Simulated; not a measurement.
**C2H3FOS: a spread of methods and bases**

How do the results and run time of C2H3FOS respond when the settings are drawn wide?

Method: the settings change from run to run; program: unnamed code, Gaussian basis.

## Step 1: The relaxed structure

The structure was relaxed beforehand with PBE0-D4 in a triple-zeta def2 set.

SMILES `FC1(S)CO1`, 8 atoms, charge 0, spin multiplicity 1.

Atoms are counted from 1 here; the program's logs count them from 0.

Bond lengths: F1–C2 1.353 Å, C2–S3 1.777 Å, C2–C4 1.452 Å, C2–O5 1.375 Å, S3–H6 1.344 Å, C4–O5 1.439 Å, C4–H7 1.086 Å, C4–H8 1.086 Å. Angles: F1–C2–S3 112.9°, F1–C2–C4 118.2°, F1–C2–O5 113.4°, S3–C2–C4 121.6°, S3–C2–O5 120.1°, C4–C2–O5 61.1°, C2–S3–H6 94.7°, C2–C4–O5 56.8°, C2–C4–H7 117.7°, C2–C4–H8 120.4°, O5–C4–H7 114.7°, O5–C4–H8 115.2°, H7–C4–H8 117.3°, C2–O5–C4 62.1°.

Geometry (Å):

```
atom    x (Å)    y (Å)    z (Å)
  F1  -0.7403  -0.4545  -1.4452
  C2  -0.2088   0.0424  -0.3051
  S3  -0.0826   1.8151  -0.3159
  C4   0.7346  -0.7824   0.4289
  O5  -0.6378  -0.6106   0.8261
  H6  -1.4104   2.0206  -0.3560
  H7   0.9700  -1.7622   0.0249
  H8   1.4676  -0.3255   1.0867
```

## Step 2: PBE-QIDH/aug-pcseg-2

Input file in.yaml:

```yaml
crystal:
  periodic: [false, false, false]
  atoms:
    - {symbol: F, position_ang: [-0.740350, -0.454490, -1.445194]}
    - {symbol: C, position_ang: [-0.208808, 0.042433, -0.305065]}
    - {symbol: S, position_ang: [-0.082609, 1.815053, -0.315911]}
    - {symbol: C, position_ang: [0.734589, -0.782365, 0.428862]}
    - {symbol: O, position_ang: [-0.637750, -0.610631, 0.826105]}
    - {symbol: H, position_ang: [-1.410438, 2.020555, -0.355969]}
    - {symbol: H, position_ang: [0.969995, -1.762199, 0.024904]}
    - {symbol: H, position_ang: [1.467572, -0.325456, 1.086668]}
basis:
  gaussian: {orbitals: aug-pcseg-2}
hamiltonian: {xc: {name: PBE-QIDH}}
```

On the command line:

```
$ dft run in.yaml --threads 2 --pin off --events-out ev --progress --plain --max-ram 4352MiB
```

Log:

```text
Functional definition: PBE-QIDH
  name "PBE-QIDH"
  cite "Brémond, Sancho-García, Pérez-Jiménez & Adamo, J. Chem. Phys. 141, 031101 (2014) doi:10.1063/1.4890314"
  cite "Perdew, Burke & Ernzerhof, Phys. Rev. Lett. 77, 3865 (1996) doi:10.1103/PhysRevLett.77.3865"
  parameter a = 3^(-1/3)
  parameter c = 1/3
  exchange = (1 - a)*pbe_x + a*exact_x
  correlation = (1 - c)*pbe_c + c*(mp2_os + mp2_ss)
1920 factors; integrals over basis functions are off by at most 7.3e-4 eV
mean field evaluation 1: about -17696.6665 eV, gradient 3.6e1 eV
mean field evaluation 2: about -17696.8382 eV, gradient 3.6e1 eV
mean field evaluation 4: about -17699.4643 eV, gradient 4.6e0 eV
mean field evaluation 8: about -17699.5152 eV, gradient 3.8e-1 eV
mean field evaluation 16: about -17699.5156 eV, gradient 1.5e-4 eV
mean field -17699.51557228 eV, -650.4452001186 hartree, gradient 4.7e-6 eV, S^2 0.000000; 0 other end points of the search recorded, 0 dependent functions left out
9 core orbitals not correlated: weight in the atoms' cores, before any rotation towards them, 1.000 or more for the frozen orbitals, at most 0.000 for the correlated occupied ones
reference -17699.51559136 eV, -650.4452008200 hartree; 15, 15 occupied and 279, 279 virtual orbitals, 1920 factors
second order -29.81897255 eV of doubles, -0.00000000 eV of singles
Total energy: -17709.45524888 eV, -650.8104764963 hartree
```

It took 18 s on 2 threads of Arm Neoverse V2, shared host; peak memory 1.2 GiB.

## Step 3: B2PLYP/aug-pcseg-2

This run has charge +1, multiplicity 2.

Changes to in.yaml since step 2:

```diff
@@ -13,2 +13,5 @@
   gaussian: {orbitals: aug-pcseg-2}
-hamiltonian: {xc: {name: PBE-QIDH}}
+total_charge: 1
+magnetization: {spin_polarized: true, initial_magnetization: 1}
+hamiltonian: {xc: {name: B2PLYP}}
+output: {forces: true}
```

The command is unchanged.

Log, shortened:

```text
Functional definition: B2PLYP
  name "B2PLYP"
  cite "Grimme, J. Chem. Phys. 124, 034108 (2006) doi:10.1063/1.2148954"
  cite "Becke, Phys. Rev. A 38, 3098 (1988) doi:10.1103/PhysRevA.38.3098"
  cite "Lee, Yang & Parr, Phys. Rev. B 37, 785 (1988) doi:10.1103/PhysRevB.37.785"
[...]
1920 factors; integrals over basis functions are off by at most 7.3e-4 eV
[...]
mean field -17697.28859701 eV, -650.3633602872 hartree, gradient 9.8e-6 eV, S^2 0.759080; 2 other end points of the search recorded, 0 dependent functions left out
9 core orbitals not correlated: weight in the atoms' cores, before any rotation towards them, 1.000 or more for the frozen orbitals, at most 0.000 for the correlated occupied ones
reference -17697.28876068 eV, -650.3633663018 hartree; 15, 14 occupied and 279, 280 virtual orbitals, 1920 factors
second order -31.06770575 eV of doubles, -0.00000000 eV of singles
[...]
Total energy: -17705.67704123 eV, -650.6716299263 hartree
Atom 0 at    -0.740350    -0.454490    -1.445194 Å, force     0.096012     0.969041     0.197667 eV/Å
Atom 1 at    -0.208808     0.042433    -0.305065 Å, force     0.049676    -2.417667    -0.795579 eV/Å
Atom 2 at    -0.082609     1.815053    -0.315911 Å, force    -0.191807     0.271760     0.357127 eV/Å
Atom 3 at     0.734589    -0.782365     0.428862 Å, force     1.185834    -0.157746    -0.000083 eV/Å
Atom 4 at    -0.637750    -0.610631     0.826105 Å, force    -0.606338     1.144762     0.451309 eV/Å
Atom 5 at    -1.410438     2.020555    -0.355969 Å, force    -0.340458     0.193172    -0.184457 eV/Å
Atom 6 at     0.969995    -1.762199     0.024904 Å, force    -0.097733     0.147815    -0.010526 eV/Å
Atom 7 at     1.467572    -0.325456     1.086668 Å, force    -0.095186    -0.151137    -0.015458 eV/Å
Dipole moment:     0.313629     0.795409     0.085795 e Å
```

It took 1.9 min on 2 threads of Arm Neoverse V2, shared host; peak memory 1.8 GiB.

Largest force 2.546 eV/Å, ⟨S²⟩ 0.759.

## Step 4: B3LYP/x2c-TZVPPall

Set apart from the defaults: charge +1, multiplicity 2, atoms shaken by 0.15 Å, high accuracy.

Input file in.yaml:

```yaml
crystal:
  periodic: [false, false, false]
  atoms:
    - {symbol: F, position_ang: [-0.847838, -0.540204, -1.417222]}
    - {symbol: C, position_ang: [-0.051673, 0.100630, -0.138601]}
    - {symbol: S, position_ang: [0.059968, 1.931018, -0.460348]}
    - {symbol: C, position_ang: [0.694884, -0.904224, 0.541846]}
    - {symbol: O, position_ang: [-0.528801, -0.635594, 0.566979]}
    - {symbol: H, position_ang: [-1.288917, 1.958654, -0.350892]}
    - {symbol: H, position_ang: [1.001381, -1.768968, -0.034795]}
    - {symbol: H, position_ang: [1.626452, -0.392523, 1.231613]}
basis:
  gaussian: {orbitals: x2c-TZVPPall}
total_charge: 1
magnetization: {spin_polarized: true, initial_magnetization: 1}
hamiltonian: {xc: {name: B3LYP}}
accuracy: high
```

Launched as before.

Log, shortened:

```text
Functional definition: B3LYP
  name "B3LYP"
  cite "Stephens, Devlin, Chabalowski & Frisch, J. Phys. Chem. 98, 11623 (1994) doi:10.1021/j100096a001"
  cite "Becke, Phys. Rev. A 38, 3098 (1988) doi:10.1103/PhysRevA.38.3098"
  cite "Lee, Yang & Parr, Phys. Rev. B 37, 785 (1988) doi:10.1103/PhysRevB.37.785"
  cite "Vosko, Wilk & Nusair, Can. J. Phys. 58, 1200 (1980) doi:10.1139/p80-159"
[...]
3642 factors; integrals over basis functions are off by at most 7.3e-9 eV
[...]
mean field -17744.14181027 eV, -652.0851841161 hartree, gradient 2.6e-8 eV, S^2 0.759621; 5 other end points of the search recorded, 0 dependent functions left out
reference -17744.14184741 eV, -652.0851854808 hartree; 24, 23 occupied and 184, 185 virtual orbitals, 3642 factors
Total energy: -17744.14184741 eV, -652.0851854808 hartree
Relativity: scalar
```

It took 49 s on 2 threads of Arm Neoverse V2, shared host; peak memory 1.4 GiB.

⟨S²⟩ 0.760.

## Step 5: PBE0/6-31G*

Set apart from the defaults: a grid of angular degree 23.

Input file in.yaml:

```yaml
crystal:
  periodic: [false, false, false]
  atoms:
    - {symbol: F, position_ang: [-0.740350, -0.454490, -1.445194]}
    - {symbol: C, position_ang: [-0.208808, 0.042433, -0.305065]}
    - {symbol: S, position_ang: [-0.082609, 1.815053, -0.315911]}
    - {symbol: C, position_ang: [0.734589, -0.782365, 0.428862]}
    - {symbol: O, position_ang: [-0.637750, -0.610631, 0.826105]}
    - {symbol: H, position_ang: [-1.410438, 2.020555, -0.355969]}
    - {symbol: H, position_ang: [0.969995, -1.762199, 0.024904]}
    - {symbol: H, position_ang: [1.467572, -0.325456, 1.086668]}
basis:
  gaussian: {orbitals: "6-31G*", final_grid: {core_spheres: 8, valence_spheres: 7, degree: 23}}
hamiltonian: {xc: {name: PBE0}}
output: {forces: true}
```

The command is unchanged.

Log, shortened:

```text
Functional definition: PBE0
  name "PBE0"
  cite "Adamo & Barone, J. Chem. Phys. 110, 6158 (1999) doi:10.1063/1.478522"
  cite "Perdew, Burke & Ernzerhof, Phys. Rev. Lett. 77, 3865 (1996) doi:10.1103/PhysRevLett.77.3865"
  parent pbe
[...]
803 factors; integrals over basis functions are off by at most 1.1e-3 eV
[...]
mean field -17709.08123613 eV, -650.7967317813 hartree, gradient 4.6e-6 eV, S^2 0.000000; 0 other end points of the search recorded, 0 dependent functions left out
[...]
reference -17709.08124819 eV, -650.7967322248 hartree; 24, 24 occupied and 61, 61 virtual orbitals, 803 factors
Total energy: -17709.08124819 eV, -650.7967322248 hartree
Atom 0 at    -0.740350    -0.454490    -1.445194 Å, force    -0.026163     0.016541    -0.090588 eV/Å
Atom 1 at    -0.208808     0.042433    -0.305065 Å, force    -0.034518    -0.177419    -0.122856 eV/Å
Atom 2 at    -0.082609     1.815053    -0.315911 Å, force     0.034741     0.242237     0.004187 eV/Å
Atom 3 at     0.734589    -0.782365     0.428862 Å, force     0.077678    -0.029171    -0.016134 eV/Å
Atom 4 at    -0.637750    -0.610631     0.826105 Å, force    -0.117973    -0.000710     0.165012 eV/Å
Atom 5 at    -1.410438     2.020555    -0.355969 Å, force    -0.055927     0.029287    -0.003928 eV/Å
Atom 6 at     0.969995    -1.762199     0.024904 Å, force     0.043670    -0.090976    -0.008664 eV/Å
Atom 7 at     1.467572    -0.325456     1.086668 Å, force     0.078492     0.010210     0.072971 eV/Å
Dipole moment:     0.206546    -0.004754     0.041173 e Å
```

Run time: 1.1 s. Hardware: 2 threads of Arm Neoverse V2, shared host.

Largest force 0.245 eV/Å, dipole 1.01 D.

## Step 6: PBE-QIDH/def2-mTZVPP

Options: charge -1, multiplicity 2, high accuracy.

Changes to in.yaml since step 5:

```diff
@@ -12,4 +12,7 @@
 basis:
-  gaussian: {orbitals: "6-31G*", final_grid: {core_spheres: 8, valence_spheres: 7, degree: 23}}
-hamiltonian: {xc: {name: PBE0}}
+  gaussian: {orbitals: def2-mTZVPP}
+total_charge: -1
+magnetization: {spin_polarized: true, initial_magnetization: 1}
+hamiltonian: {xc: {name: PBE-QIDH}}
+accuracy: high
 output: {forces: true}
```

Launched as before.

Log, shortened:

```text
Functional definition: PBE-QIDH
  name "PBE-QIDH"
  cite "Brémond, Sancho-García, Pérez-Jiménez & Adamo, J. Chem. Phys. 141, 031101 (2014) doi:10.1063/1.4890314"
  cite "Perdew, Burke & Ernzerhof, Phys. Rev. Lett. 77, 3865 (1996) doi:10.1103/PhysRevLett.77.3865"
[...]
2638 factors; integrals over basis functions are off by at most 3.5e-9 eV
[...]
mean field -17696.29193254 eV, -650.3267335434 hartree, gradient 9.8e-8 eV, S^2 0.757297; 2 other end points of the search recorded, 0 dependent functions left out
9 core orbitals not correlated: weight in the atoms' cores, before any rotation towards them, 1.000 or more for the frozen orbitals, at most 0.000 for the correlated occupied ones
reference -17696.29193346 eV, -650.3267335771 hartree; 16, 15 occupied and 103, 104 virtual orbitals, 2638 factors
second order -26.53857879 eV of doubles, -0.00000000 eV of singles
[...]
Total energy: -17705.13812639 eV, -650.6518251711 hartree
Atom 0 at    -0.740350    -0.454490    -1.445194 Å, force    -0.425816    -1.092319    -0.757466 eV/Å
Atom 1 at    -0.208808     0.042433    -0.305065 Å, force    -0.637081    -0.726947     0.499167 eV/Å
Atom 2 at    -0.082609     1.815053    -0.315911 Å, force     3.606681     4.105376     0.089200 eV/Å
Atom 3 at     0.734589    -0.782365     0.428862 Å, force     0.193212     0.074078    -0.309578 eV/Å
Atom 4 at    -0.637750    -0.610631     0.826105 Å, force    -0.751720    -1.264098     0.730991 eV/Å
Atom 5 at    -1.410438     2.020555    -0.355969 Å, force    -1.870763    -1.199101    -0.122689 eV/Å
Atom 6 at     0.969995    -1.762199     0.024904 Å, force    -0.024038     0.023875     0.078721 eV/Å
Atom 7 at     1.467572    -0.325456     1.086668 Å, force    -0.090474     0.079136    -0.208347 eV/Å
Dipole moment:     0.077755    -0.872176     0.062534 e Å
```

It took 58 s on 2 threads of Arm Neoverse V2, shared host; peak memory 1 GiB.

Largest force 5.465 eV/Å, ⟨S²⟩ 0.757.

[end of part 1 of 2]
